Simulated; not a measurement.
Relaxed bulk Li3Pb:

```cif
data_structure
_symmetry_space_group_name_H-M 'Fm-3m'
_symmetry_Int_Tables_number 225
_cell_length_a 6.7017
_cell_length_b 6.7017
_cell_length_c 6.7017
_cell_angle_alpha 90.000
_cell_angle_beta 90.000
_cell_angle_gamma 90.000
_cell_volume 300.99
loop_
_atom_site_label
_atom_site_type_symbol
_atom_site_symmetry_multiplicity
_atom_site_Wyckoff_symbol
_atom_site_fract_x
_atom_site_fract_y
_atom_site_fract_z
_atom_site_occupancy
Li1 Li 4 b 0.50000 0.00000 0.00000 1
Li2 Li 8 c 0.25000 0.75000 0.75000 1
Pb1 Pb 4 a 0.00000 0.00000 0.00000 1
```

Miller indices refer to the conventional cell of Fm-3m (No. 225), a = 6.702 Å, b = 6.702 Å, c = 6.702 Å, α = 90.00°, β = 90.00°, γ = 90.00°.

The (100) slab of 7 planes, 10.1 Å thick with 15 Å of vacuum as cut; outer planes LiPb (top) and LiPb (bottom).

Level of theory: DFT PBE, scalar-relativistic, plane waves, PAW. Cutoff 420 eV; k points 7×7×1 on the computed 14-atom cell (Γ-centred); Gaussian smearing, width 0.10 eV; no spin polarisation. The cell repeats along c with a dipole correction in the vacuum.

The slab isn't stoichiometric (Li5Pb2), so its surface energy depends on the chemical potentials; it is given with the excess atoms taken from the element's standard state, a limit at which the compound may itself be unstable, so the figure can be too low.

With the atoms at the bulk's places:

| Quantity | Value |
| --- | --- |
| Surface energy with the excess atoms taken from the elements | 0.73 J/m² |
| Work function | 4.06 eV |

Question: What changes when all atoms relax within this surface cell and its symmetry?

Answer: The energy falls by 0.014 J/m² a face, and the largest move is 0.21 Å.

```
Surface energy with the excess atoms taken from the elements : 0.71 J/m²
Work function                                                : 3.96 eV
```

```tsv
plane (bottom to top)	atoms	spacing to next, bulk (Å)	relaxed (Å)	change (%)	rumpling (Å)
1	LiPb	1.675	1.813	+8.2	0.161
2	Li2	1.675	1.642	-2.0	0.000
3	LiPb	1.675	1.696	+1.2	0.006
4	Li2	1.675	1.696	+1.2	0.000
5	LiPb	1.675	1.642	-2.0	0.006
6	Li2	1.675	1.813	+8.2	0.000
7	LiPb				0.161
```

Spin-orbit coupling is left out, which matters for the bands of heavy elements.

Cost: 6 of the runs behind this needed 3.3 s to 1.8 min of wall time each (median 11 s), on one thread of Arm Neoverse V1 (where recorded). For example: PBE single point (2 runs, 4 to 14 atoms), 5.7 to 23 s each; PBE cell relaxation (4 atoms), 17 s; PBE relaxation (14 atoms), 1.8 min. The times give a sense of scale, and aren't a controlled comparison. Some hosts were shared, so the times are rough. The program was a development build.
